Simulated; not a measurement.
Task: SrO (rock salt, space group No. 225) is relaxed with plane-wave PAW r²SCAN. What lattice parameters of the conventional cell result?

Result: a = 5.160 Å.

Task: Is it a metal or does it have a gap at this level?

Result: A gap of 3.80 eV, indirect.

Measured, for comparison: a (Å) 5.160 [room temperature; 300 K; as given in Juan A. Santana, Jaron T. Krogel, Paul R. C. Kent et al., The Journal of Chemical Physics (2016), arXiv:1608.06321] against 5.160. The calculation is for a static lattice.

Space group Fm-3m (rock salt). The r²SCAN relaxation kept the symmetry of its start; phonons on a q-mesh show no instability. Scalar-relativistic: spin–orbit coupling is off unless named, which matters more the heavier the elements.

Potentials: the earlier of the program's two PAW sets. The files were generated under PBE; for other functionals the program regenerates the frozen cores, and for LDA and PBEsol the local potential too.
